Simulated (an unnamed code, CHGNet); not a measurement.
# hcp Zn, elastic constant C33

Reference value: 68.5 GPa (measured, 0 K, extrapolated to 0 K; zero-point effects included; as tabulated in Galib et al. (2023), arXiv:2209.08184).

Task: Put these levels in order of the elastic constant C33 that they give for hcp Zn, smallest first: CHGNet 0.3.0 (CHGNet), PBE (unnamed code), PBEsol (unnamed code), r²SCAN (unnamed code).

Result: PBE (65.4 GPa), r²SCAN (71.7 GPa), PBEsol (82.8 GPa), CHGNet 0.3.0 (95.5 GPa)

Unless a cell is named, each level is at its own relaxed cell (CHGNet 0.3.0 15.36, PBE 15.24, PBEsol 14.22, r²SCAN 14.47 Å³/atom).

Differences against the reference: CHGNet 0.3.0 +39 %, PBE -4.5 %, PBEsol +21 %, r²SCAN +4.7 %.

The measured value isn't corrected to a static lattice, so vibrations enter the comparison.  Each level is taken at its own relaxed cell. Cutoffs differ between the levels. The unnamed code's density-functional and Hartree–Fock values are scalar-relativistic unless marked +SOC, with PAW data made under PBE.

Machine-learned potentials (CHGNet 0.3.0) are trained on DFT data, which may include these solids.

Differences are worked out from the printed values.
